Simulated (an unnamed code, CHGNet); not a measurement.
How well does each level of theory give the equilibrium lattice constant a of 1T (CdI2-type) HfSe2?

Reference value: 3.748 Å (measured, temperature not stated, no zero-point or thermal correction; as tabulated in Björkman (2014), arXiv:1406.2436).

**Question.** What do CHGNet 0.3.0, LDA, PBE, PBEsol, PBEsol+SOC, r²SCAN, r²SCAN+SOC, HSE06, PBE0 give, and how far is each from the reference?

**Answer.** 
```
level (code)         value (Å)  difference (%)
-------------------  ---------  --------------
CHGNet 0.3.0             3.775           +0.72
LDA (unnamed code)             3.666           -2.19
PBE (unnamed code)             3.773           +0.67
PBEsol (unnamed code)          3.704           -1.17
PBEsol+SOC (unnamed code)      3.701           -1.25
r²SCAN (unnamed code)          3.773           +0.67
r²SCAN+SOC (unnamed code)      3.770           +0.59
HSE06 (unnamed code)           3.770           +0.59
PBE0 (unnamed code)            3.770           +0.59
```

The reference's temperature isn't stated, so close values are not ranked against it. Off by more than 1.25 %, or 1.75 % on the side where a correction would as a rule narrow the miss (bounds picked here): LDA (-2.19 %).

The measured value isn't corrected to a static lattice, so vibrations enter the comparison.  Density-functional levels without +SOC have no spin–orbit coupling. LDA: LDA has no dispersion term either, though it tends to give short spacings of layers, chains or molecules. CHGNet 0.3.0, PBE, r²SCAN, r²SCAN+SOC, HSE06, PBE0: for a layered or molecular solid the relaxed cell lies over 5 % above the published volume, where the minimum can be shallow. PBE, PBEsol, PBEsol+SOC, r²SCAN, r²SCAN+SOC, HSE06, PBE0: the cell comes from a level without a dispersion term, which matters for the spacing of layers, chains or molecules. Cutoffs and k meshes differ between the levels. The unnamed code's density-functional and Hartree–Fock values are scalar-relativistic unless marked +SOC, with PAW data made under PBE.

Machine-learned potentials (CHGNet 0.3.0) are trained on DFT data: a solid inside that data is no test of them.

Differences are worked out from the printed values.

The unnamed code is a quantum-chemistry and plane-wave program.
